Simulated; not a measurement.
In the unnamed program at the r²SCAN+D4 level (PAW), Ge in the diamond structure (Fd-3m) relaxes to a = 5.654 Å. Ge has 4 nearest neighbours from 2.45 Å (tetrahedral).

It is gapped at this level: 0.46 eV (direct). The valence maximum lies at Γ and the conduction minimum at Γ. HSE06 on the same cell gives 0.82 eV. Gap from r²SCAN+D4 with spin–orbit coupling: 0.37 eV. The electron mass is 0.021 mₑ (isotropic).

An equation-of-state fit gives a bulk modulus of 72.8 GPa. The relaxed-ion elastic constants in GPa are C11 = 130, C12 = 45.9, C44 = 68.7. The elastic constants imply a Debye temperature near 378 K.

Measured, for comparison: gap (eV) 0.79 [static lattice; as given in Anna Miglio, Véronique Brousseau-Couture, Emile Godbout et al., npj Computational Materials (2020), arXiv:2011.12765] against 0.46 (0.37 with spin–orbit coupling); HSE06 0.82; a (Å) 5.644 [static lattice; 0 K; as given in Daniel Mejia-Rodriguez, S. B. Trickey, Physical review. B. (2018), arXiv:1807.09216] against 5.654; B₀ (GPa) 77.3 [static lattice; 0 K; as given in arXiv:2110.11888] against 72.8. The calculation is for a static lattice.

The r²SCAN+D4 relaxation kept the symmetry of its start. The volume moved by -24 % from the start of the relaxation. Scalar-relativistic: spin–orbit coupling is off unless named, which matters more the heavier the elements.

Potentials: the earlier of the program's two PAW sets. The files were generated under PBE; for other functionals the program regenerates the frozen cores, and for LDA and PBEsol the local potential too.
